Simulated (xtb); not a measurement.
xtb input (GFN2-xTB):

```bash
xtb mol.xyz --gfn 2 --sp --chrg 0 --uhf 1
```
mol.xyz:
```
11

O     -0.04634422    -0.67304699     0.09092762
C     -0.05291725     0.73251557    -0.05466044
C      1.23300486    -1.23469327    -0.09432707
C     -1.42383591     1.25019667     0.11613972
H      0.63445594     1.19531475     0.67585883
H      0.34897909     1.00381637    -1.05108243
H      1.13647199    -2.31162275     0.03325639
H      1.62175563    -1.02638518    -1.09994825
H      1.95143697    -0.85026382     0.64168156
H     -2.26251947     0.57073731     0.09343214
H     -1.59733654     2.31466541     0.17646751
```

Output:

```
-----------------------------------------------------------
     |                   =====================                   |
     |                           x T B                           |
     |                   =====================                   |
     |                         S. Grimme                         |
     |          Mulliken Center for Theoretical Chemistry        |
     |                    University of Bonn                     |
      -----------------------------------------------------------

   xtb is free software: you can redistribute it and/or modify it under
   the terms of the GNU Lesser General Public License as published by
   the Free Software Foundation, either version 3 of the License, or
   (at your option) any later version.

   xtb is distributed in the hope that it will be useful,
   but WITHOUT ANY WARRANTY; without even the implied warranty of
   MERCHANTABILITY or FITNESS FOR A PARTICULAR PURPOSE.  See the
   GNU Lesser General Public License for more details.

   Cite this work as:
   * C. Bannwarth, E. Caldeweyher, S. Ehlert, A. Hansen, P. Pracht,
     J. Seibert, S. Spicher, S. Grimme, WIREs Comput. Mol. Sci., 2020, 11,
     e01493. DOI: 10.1002/wcms.1493

   for GFN2-xTB:
   * C. Bannwarth, S. Ehlert and S. Grimme., J. Chem. Theory Comput., 2019,
     15, 1652-1671. DOI: 10.1021/acs.jctc.8b01176
   for GFN1-xTB:
   * S. Grimme, C. Bannwarth, P. Shushkov, J. Chem. Theory Comput., 2017,
     13, 1989-2009. DOI: 10.1021/acs.jctc.7b00118
   for GFN0-xTB:
   * P. Pracht, E. Caldeweyher, S. Ehlert, S. Grimme, ChemRxiv, 2019, preprint.
     DOI: 10.26434/chemrxiv.8326202.v1
   for GFN-FF:
   * S. Spicher and S. Grimme, Angew. Chem. Int. Ed., 2020, 59, 15665-15673.
     DOI: 10.1002/anie.202004239

   for ALPB and GBSA implicit solvation:
   * S. Ehlert, M. Stahn, S. Spicher, S. Grimme, J. Chem. Theory Comput.,
     2021, 17, 4250-4261. DOI: 10.1021/acs.jctc.1c00471

   for ddCOSMO and CPCM-X implicit solvation:
   * M. Stahn, S. Ehlert, S. Grimme, J. Phys. Chem. A,
     2023, XX, XXXX-XXXX. DOI: 10.1021/acs.jpca.3c04382

   for DFT-D4:
   * E. Caldeweyher, C. Bannwarth and S. Grimme, J. Chem. Phys., 2017,
     147, 034112. DOI: 10.1063/1.4993215
   * E. Caldeweyher, S. Ehlert, A. Hansen, H. Neugebauer, S. Spicher,
     C. Bannwarth and S. Grimme, J. Chem. Phys., 2019, 150, 154122.
     DOI: 10.1063/1.5090222
   * E. Caldeweyher, J.-M. Mewes, S. Ehlert and S. Grimme, Phys. Chem. Chem. Phys.
     2020, 22, 8499-8512. DOI: 10.1039/D0CP00502A

   for sTDA-xTB:
   * S. Grimme and C. Bannwarth, J. Chem. Phys., 2016, 145, 054103.
     DOI: 10.1063/1.4959605

   in the mass-spec context:
   * V. Asgeirsson, C. Bauer and S. Grimme, Chem. Sci., 2017, 8, 4879.
[...]
         :::::::::::::::::::::::::::::::::::::::::::::::::::::
         :: total energy             -13.952607068741 Eh    ::
         :: gradient norm              0.015424119622 Eh/a0 ::
         :: HOMO-LUMO gap              9.291169491786 eV    ::
         ::.................................................::
         :: SCC energy               -14.100963912130 Eh    ::
         :: -> isotropic ES            0.018933794381 Eh    ::
         :: -> anisotropic ES          0.003616176226 Eh    ::
         :: -> anisotropic XC          0.004838192896 Eh    ::
         :: -> dispersion             -0.004284475087 Eh    ::
         :: repulsion energy           0.148356843389 Eh    ::
         :: add. restraining           0.000000000000 Eh    ::
         :: total charge              -0.000000000000 e     ::
         :::::::::::::::::::::::::::::::::::::::::::::::::::::

           -------------------------------------------------
          |                Property Printout                |
           -------------------------------------------------

    * Orbital Energies and Occupations

         #    Occupation            Energy/Eh            Energy/eV
      -------------------------------------------------------------
         1        2.0000           -0.6968146             -18.9613
         2        2.0000           -0.6416856             -17.4612
         3        2.0000           -0.6070762             -16.5194
         4        2.0000           -0.5759008             -15.6711
         5        2.0000           -0.5497972             -14.9607
         6        2.0000           -0.5490165             -14.9395
         7        2.0000           -0.5231073             -14.2345
         8        2.0000           -0.4904561             -13.3460
         9        2.0000           -0.4690050             -12.7623
        10        2.0000           -0.4640021             -12.6261
        11        2.0000           -0.4515331             -12.2868
        12        2.0000           -0.4043019             -11.0016
        13        1.0000           -0.3135914              -8.5333 (HOMO)
        14                          0.0278528               0.7579 (LUMO)
        15                          0.1007391               2.7412
Note: The following floating-point exceptions are signalling: IEEE_UNDERFLOW_FLAG IEEE_DENORMAL
normal termination of xtb
        16                          0.1166161               3.1733
        17                          0.1441360               3.9221
        18                          0.1708392               4.6488
        19                          0.1820254               4.9532
        20                          0.1911622               5.2018
        21                          0.2158491               5.8736
        22                          0.2681017               7.2954
        23                          0.3375756               9.1859
      -------------------------------------------------------------
                  HL-Gap            0.3414442 Eh            9.2912 eV
             Fermi-level           -0.2509079 Eh           -6.8276 eV

     #   Z          covCN         q      C6AA      α(0)
     1   8 O        1.701    -0.309    19.155     5.909
     2   6 C        3.703     0.098    19.113     6.251
     3   6 C        3.653     0.041    20.187     6.452
     4   6 C        2.831    -0.121    31.073     9.135
     5   1 H        0.922     0.036     2.497     2.471
     6   1 H        0.922     0.039     2.464     2.455
     7   1 H        0.925     0.058     2.217     2.329
     8   1 H        0.923     0.027     2.636     2.539
     9   1 H        0.923     0.027     2.632     2.537
    10   1 H        0.926     0.062     2.179     2.308
    11   1 H        0.926     0.043     2.408     2.426

 Mol. C6AA /au·bohr⁶  :        879.320804
 Mol. C8AA /au·bohr⁸  :      18205.470993
 Mol. α(0) /au        :         44.812142

Wiberg/Mayer (AO) data.
largest (>0.10) Wiberg bond orders for each atom

 ---------------------------------------------------------------------------
     #   Z sym  total        # sym  WBO       # sym  WBO       # sym  WBO
 ---------------------------------------------------------------------------
     1   8 O    2.077 --     3 C    0.999     2 C    0.984
     2   6 C    3.957 --     4 C    1.097     1 O    0.984     5 H    0.934
                             6 H    0.918
     3   6 C    3.955 --     1 O    0.999     7 H    0.980     9 H    0.977
                             8 H    0.977
     4   6 C    3.185 --     2 C    1.097    11 H    0.984    10 H    0.981
     5   1 H    0.997 --     2 C    0.934
     6   1 H    0.995 --     2 C    0.918
     7   1 H    0.996 --     3 C    0.980
     8   1 H    0.999 --     3 C    0.977
     9   1 H    0.999 --     3 C    0.977
    10   1 H    0.996 --     4 C    0.981
    11   1 H    0.998 --     4 C    0.984
 ---------------------------------------------------------------------------

Topologies differ in total number of bonds
Writing topology from bond orders to xtbtopo.mol

molecular dipole:
                 x           y           z       tot (Debye)
 q only:        0.420       0.207      -0.122
   full:        0.637       0.293      -0.187       1.844
molecular quadrupole (traceless):
                xx          xy          yy          xz          yz          zz
 q only:        0.766      -1.607       0.651      -0.099       0.120      -1.417
  q+dip:        0.582      -0.679       0.322       0.162       0.280      -0.904
   full:        0.621      -1.179       0.451       0.078       0.187      -1.072

           -------------------------------------------------
          | TOTAL ENERGY              -13.952607068741 Eh   |
          | GRADIENT NORM               0.015424119622 Eh/α |
          | HOMO-LUMO GAP               9.291169491786 eV   |
           -------------------------------------------------

------------------------------------------------------------------------
------------------------------------------------------------------------
 total:
 SCF:
```
